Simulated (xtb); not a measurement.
xtb input (GFN2-xTB):

```bash
xtb mol.xyz --gfn 2 --sp --chrg 0 --uhf 2
```
mol.xyz:
```
5

O     -1.03161242    -0.43547658    -0.01906221
C      0.00415137     0.42058817     0.00392352
O      1.15861150     0.10574915     0.01788813
H     -0.66969788    -1.33749408    -0.02206250
H     -0.37120299     1.45178455     0.00791402
```

Output:

```
-----------------------------------------------------------
     |                   =====================                   |
     |                           x T B                           |
     |                   =====================                   |
     |                         S. Grimme                         |
     |          Mulliken Center for Theoretical Chemistry        |
     |                    University of Bonn                     |
      -----------------------------------------------------------

   xtb is free software: you can redistribute it and/or modify it under
   the terms of the GNU Lesser General Public License as published by
   the Free Software Foundation, either version 3 of the License, or
   (at your option) any later version.

   xtb is distributed in the hope that it will be useful,
   but WITHOUT ANY WARRANTY; without even the implied warranty of
   MERCHANTABILITY or FITNESS FOR A PARTICULAR PURPOSE.  See the
   GNU Lesser General Public License for more details.

   Cite this work as:
   * C. Bannwarth, E. Caldeweyher, S. Ehlert, A. Hansen, P. Pracht,
     J. Seibert, S. Spicher, S. Grimme, WIREs Comput. Mol. Sci., 2020, 11,
     e01493. DOI: 10.1002/wcms.1493

   for GFN2-xTB:
   * C. Bannwarth, S. Ehlert and S. Grimme., J. Chem. Theory Comput., 2019,
     15, 1652-1671. DOI: 10.1021/acs.jctc.8b01176
   for GFN1-xTB:
   * S. Grimme, C. Bannwarth, P. Shushkov, J. Chem. Theory Comput., 2017,
     13, 1989-2009. DOI: 10.1021/acs.jctc.7b00118
   for GFN0-xTB:
   * P. Pracht, E. Caldeweyher, S. Ehlert, S. Grimme, ChemRxiv, 2019, preprint.
     DOI: 10.26434/chemrxiv.8326202.v1
   for GFN-FF:
   * S. Spicher and S. Grimme, Angew. Chem. Int. Ed., 2020, 59, 15665-15673.
     DOI: 10.1002/anie.202004239

   for ALPB and GBSA implicit solvation:
   * S. Ehlert, M. Stahn, S. Spicher, S. Grimme, J. Chem. Theory Comput.,
     2021, 17, 4250-4261. DOI: 10.1021/acs.jctc.1c00471

   for ddCOSMO and CPCM-X implicit solvation:
   * M. Stahn, S. Ehlert, S. Grimme, J. Phys. Chem. A,
     2023, XX, XXXX-XXXX. DOI: 10.1021/acs.jpca.3c04382

   for DFT-D4:
   * E. Caldeweyher, C. Bannwarth and S. Grimme, J. Chem. Phys., 2017,
     147, 034112. DOI: 10.1063/1.4993215
   * E. Caldeweyher, S. Ehlert, A. Hansen, H. Neugebauer, S. Spicher,
     C. Bannwarth and S. Grimme, J. Chem. Phys., 2019, 150, 154122.
     DOI: 10.1063/1.5090222
   * E. Caldeweyher, J.-M. Mewes, S. Ehlert and S. Grimme, Phys. Chem. Chem. Phys.
     2020, 22, 8499-8512. DOI: 10.1039/D0CP00502A

   for sTDA-xTB:
   * S. Grimme and C. Bannwarth, J. Chem. Phys., 2016, 145, 054103.
     DOI: 10.1063/1.4959605

   in the mass-spec context:
   * V. Asgeirsson, C. Bauer and S. Grimme, Chem. Sci., 2017, 8, 4879.
[...]
        13                          0.2388243               6.4987
        14                          0.6367473              17.3268
      -------------------------------------------------------------
                  HL-Gap            0.3102959 Eh            8.4436 eV
             Fermi-level           -0.2727202 Eh           -7.4211 eV

 transition dipole moment (au) for excitation:           9          10
     X       Y       Z
   0.0016   0.0010  -0.1127  total (au/Debye):    0.113   0.286
 dE (eV)             :    6.122
 oscillator strength :  0.26946E-02

 SCC (total)                   0 d,  0 h,  0 min,  0.004 sec
 SCC setup                      ...        0 min,  0.000 sec (  2.314%)
 Dispersion                     ...        0 min,  0.000 sec (  0.808%)
 classical contributions        ...        0 min,  0.000 sec (  0.390%)
 integral evaluation            ...        0 min,  0.001 sec ( 12.143%)
 iterations                     ...        0 min,  0.002 sec ( 45.024%)
 molecular gradient             ...        0 min,  0.001 sec ( 20.715%)
 printout                       ...        0 min,  0.001 sec ( 18.278%)

         :::::::::::::::::::::::::::::::::::::::::::::::::::::
         ::                     SUMMARY                     ::
         :::::::::::::::::::::::::::::::::::::::::::::::::::::
         :: total energy             -11.078492528473 Eh    ::
         :: gradient norm              0.205623725466 Eh/a0 ::
         :: HOMO-LUMO gap              8.443581002781 eV    ::
         ::.................................................::
         :: SCC energy               -11.162084681445 Eh    ::
         :: -> isotropic ES            0.030456516530 Eh    ::
         :: -> anisotropic ES          0.001223501657 Eh    ::
         :: -> anisotropic XC         -0.003570751629 Eh    ::
         :: -> dispersion             -0.001146351032 Eh    ::
         :: repulsion energy           0.083592152972 Eh    ::
         :: add. restraining           0.000000000000 Eh    ::
         :: total charge               0.000000000000 e     ::
         :::::::::::::::::::::::::::::::::::::::::::::::::::::

           -------------------------------------------------
          |                Property Printout                |
           -------------------------------------------------

    * Orbital Energies and Occupations

         #    Occupation            Energy/Eh            Energy/eV
      -------------------------------------------------------------
         1        2.0000           -0.7424790             -20.2039
         2        2.0000           -0.7275958             -19.7989
         3        2.0000           -0.6522802             -17.7494
         4        2.0000           -0.5995910             -16.3157
         5        2.0000           -0.5870491             -15.9744
         6        2.0000           -0.5728228             -15.5873
         7        2.0000           -0.5154758             -14.0268
         8        2.0000           -0.4929649             -13.4143
         9        1.0000           -0.4527356             -12.3196
        10        1.0000           -0.2277381              -6.1971 (HOMO)
        11                          0.0825578               2.2465 (LUMO)
        12                          0.1694068               4.6098
        13                          0.2388243               6.4987
        14                          0.6367473              17.3268
Note: The following floating-point exceptions are signalling: IEEE_UNDERFLOW_FLAG IEEE_DENORMAL
normal termination of xtb
      -------------------------------------------------------------
                  HL-Gap            0.3102959 Eh            8.4436 eV
             Fermi-level           -0.2727202 Eh           -7.4211 eV

     #   Z          covCN         q      C6AA      α(0)
     1   8 O        1.658    -0.377    20.416     6.100
     2   6 C        2.633     0.163    24.464     8.091
     3   8 O        0.856    -0.267    19.194     5.874
     4   1 H        0.804     0.326     0.647     1.263
     5   1 H        0.924     0.154     1.363     1.826

 Mol. C6AA /au·bohr⁶  :        248.215823
 Mol. C8AA /au·bohr⁸  :       5350.668334
 Mol. α(0) /au        :         23.152924

Wiberg/Mayer (AO) data.
largest (>0.10) Wiberg bond orders for each atom

 ---------------------------------------------------------------------------
     #   Z sym  total        # sym  WBO       # sym  WBO       # sym  WBO
 ---------------------------------------------------------------------------
     1   8 O    2.078 --     2 C    1.040     4 H    0.875     3 O    0.133
     2   6 C    3.329 --     3 O    1.558     1 O    1.040     5 H    0.728
     3   8 O    1.859 --     2 C    1.558     5 H    0.161     1 O    0.133
     4   1 H    0.893 --     1 O    0.875
     5   1 H    0.930 --     2 C    0.728     3 O    0.161
 ---------------------------------------------------------------------------

Topologies differ in total number of bonds
Writing topology from bond orders to xtbtopo.mol

molecular dipole:
                 x           y           z       tot (Debye)
 q only:       -0.369      -0.015      -0.006
   full:       -0.386      -0.021      -0.006       0.983
molecular quadrupole (traceless):
                xx          xy          yy          xz          yz          zz
 q only:       -3.656       0.039       4.141      -0.046       0.043      -0.485
  q+dip:       -5.958      -0.687       5.993      -0.093       0.045      -0.035
   full:       -5.797      -0.259       6.307      -0.080       0.059      -0.510

           -------------------------------------------------
          | TOTAL ENERGY              -11.078492528473 Eh   |
          | GRADIENT NORM               0.205623725466 Eh/α |
          | HOMO-LUMO GAP               8.443581002781 eV   |
           -------------------------------------------------

------------------------------------------------------------------------
------------------------------------------------------------------------
 total:
 SCF:
```
